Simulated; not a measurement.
Chalcopyrite CuGaSe₂ was calculated with BLYP (PAW).

Settings: plane-wave cutoff 520 eV, 8×8×8 k mesh, Fermi–Dirac smearing 0.01 eV, no spin polarisation, scalar-relativistic PAW data made under PBE.

Response to compression and expansion (c/a hardly changes):

Shape and atoms are relaxed at each volume.

| V (Å³/atom) | P (GPa) | smallest gap on the k mesh (eV) |
|---|---|---|
| 23.200 | 2.23 | 0.072 |
| 23.683 | 1.05 | 0.069 |
| 24.166 | 0.01 | 0.066 |
| 24.650 | -0.92 | 0.063 |
| 25.133 | -1.74 | 0.061 |

The k mesh misses the valence band's top: with points on the symmetry lines added, the gap at 24.166 Å³/atom is 0.049 eV instead of 0.066 eV. This shift is larger than the whole change down the table, so the gaps on the mesh don't settle how the true smallest gap changes with volume.

Measured, for comparison: band gap 1.67 eV (temperature not stated, no zero-point or thermal correction, direct or pseudo-direct at Γ; as tabulated in Ghosh et al. (2024), arXiv:2401.16805).

Note: the cell is over a tenth larger than the published one: BLYP tends to overestimate the volumes of solids.

Spin–orbit coupling is not included; it can close the smallest gap of 0.05 eV. With the valence band's top off Γ and a gap this small, the order of the bands at Γ may be inverted against the real semiconductor's; the bands' characters were not checked.
